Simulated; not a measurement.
Given:

InN:
```
CELL_PARAMETERS angstrom
      3.58056     0.00000     0.00000
     -1.79028     3.10085     0.00000
      0.00000     0.00000     5.78780
ATOMIC_POSITIONS crystal
  In 0.66667 0.33333 0.00196
  In 0.33333 0.66667 0.50196
  N  0.66667 0.33333 0.62324
  N  0.33333 0.66667 0.12324
```

This is the PBE-relaxed structure.

Q: All from plane-wave PAW PBE, unless another level is named. Give the highest zone-centre frequency.

A: 539 cm⁻¹.

Q: Predict the Hill bulk and shear moduli.

A: 122 and 53.4 GPa.

Space group P6_3mc (wurtzite). The cell was relaxed with PBE under the symmetry of its start; of distortions, only those at the zone centre were tested. The measured gap is 0.77 eV (E0, Γ; static lattice; as given in arXiv:2302.06325), which this level misses. As this level gives no gap, shear constants depend on the k-mesh and smearing (Fermi–Dirac, 0.1 eV here). As this level gives no gap, phonon frequencies hold no LO–TO term and depend on the k-mesh and smearing (Fermi–Dirac, 0.1 eV here).

Potentials: the later of the program's two PAW sets.
